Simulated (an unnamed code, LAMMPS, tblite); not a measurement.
## Bulk modulus of wurtzite CdS: levels of theory against measurement

Reference value: 60.7 GPa (measured, temperature not stated, not corrected to a static lattice, sources range from 60.7 to 65.0; as tabulated in Toher et al. (2017), arXiv:1611.05714).

```csv
level (code),value (GPa),cell (Å³/atom),difference (%)
"ionic model grunwald2012 (rigid ions, LAMMPS)",55.1,24.71,-9.2
Stillinger–Weber CdTeZnSeHgS0.sw (LAMMPS),61.1,24.83,+0.7
IPEA1-xTB (tblite),77.6,23.92,+28
LDA (unnamed code),67.8,23.85,+11.7
PBE (unnamed code),53.2,26.04,-12.4
PBEsol (unnamed code),61.2,24.71,+0.8
r²SCAN (unnamed code),60.3,25.40,-0.7
```

Leaving aside ionic model grunwald2012, Stillinger–Weber CdTeZnSeHgS0.sw, IPEA1-xTB, which can be fitted to such values or carry a doubt: The reference's temperature isn't stated, so close values are not ranked against it.

The reference has no zero-point or thermal correction, while the calculations are for a static lattice, so the differences are not the levels' errors alone. A static lattice is as a rule stiffer than a warm one, by over a tenth in soft solids.  Stillinger–Weber CdTeZnSeHgS0.sw: the potential file covers more elements than this solid holds. IPEA1-xTB: this parameter set was refitted to ionisation energies, not structures. IPEA1-xTB: the run uses a supercell at the zone centre in place of a k mesh. Each level is taken at its own relaxed cell. Cutoffs differ between the levels. The unnamed code's density-functional and Hartree–Fock values are scalar-relativistic unless marked +SOC, with PAW data made under PBE.

Empirical potentials (Stillinger–Weber CdTeZnSeHgS0.sw, ionic model grunwald2012) are fitted to chosen data, which need not cover the solid at hand: agreement can be built in, and what lay outside the fit can be far off.

Differences are worked out from the printed values.

The unnamed code is an electronic-structure program.
